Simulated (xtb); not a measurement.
# NF3 (nitrogen trifluoride) at GFN1-xTB

Wanted: an optimisation with harmonic vibrations of NF3 (nitrogen trifluoride). 

The results are computed with xtb 6.7.1.

3 further runs of the same task are left out: 3 set aside as unsound or not needed.

### 1 The structure to begin with

NF3 has 4 atoms, charge 0, and is taken as a singlet. As SMILES, `FN(F)F`. The coordinates come from a GFN2-xTB relaxation. The run starts from this shape.

Bond lengths: F1–N2 1.359 Å, N2–F3 1.359 Å, N2–F4 1.359 Å. Angles: F1–N2–F3 103.3°, F1–N2–F4 103.2°, F3–N2–F4 103.2°.

### 2 An optimisation with harmonic vibrations at GFN1-xTB

File input.xyz:

```xyz
4
start
F      0.623050    -0.000560     1.070480
N      0.341300    -0.071640    -0.257040
F     -0.635810    -1.014280    -0.318110
F     -0.328540     1.086490    -0.495330
```

Command:

```sh
$ xtb input.xyz --ohess vtight --gfn 1 > out.txt 2> xtb.err
```

Q: Predict the results. Wanted: total energy at the end; dipole moment; HOMO energy; LUMO energy; HOMO–LUMO gap; dispersion energy; lowest harmonic wavenumber; highest harmonic wavenumber; zero-point energy.

Computed results:

Level: GFN1-xTB.

| quantity | value |
| --- | --- |
| total energy at the end | -18.47512 Eh |
| dipole moment | 0.72 D |
| HOMO energy | -14.37 eV |
| LUMO energy | -5.07 eV |
| HOMO–LUMO gap | 9.30 eV |
| dispersion energy | -1.14 kJ/mol |
| lowest harmonic wavenumber | 481 cm⁻¹ |
| highest harmonic wavenumber | 1055 cm⁻¹ |
| zero-point energy | 26.4 kJ/mol |

What this shows: At the final geometry: Bond lengths: F1–N2 1.354 Å, N2–F3 1.354 Å, N2–F4 1.354 Å. Angles: F1–N2–F3 102.0°, F1–N2–F4 102.0°, F3–N2–F4 102.0°. All 6 modes are real, so the shape is a minimum at this level. Mulliken charges run from -0.16 on F3 to +0.48 on N2. The measured dipole moment is 0.23 D (NIST CCCBDB); the computed value is 0.49 D (212 %) too high.

**Sources of the measured values.**

NIST CCCBDB quotes, for the gas: dipole moment 0.23 D.

Cost: the xtb run behind this (4 atoms in its input) took 0.08 s (wall time) on one thread of Intel Xeon Platinum 8375C (Ice Lake). The host was shared with other jobs.
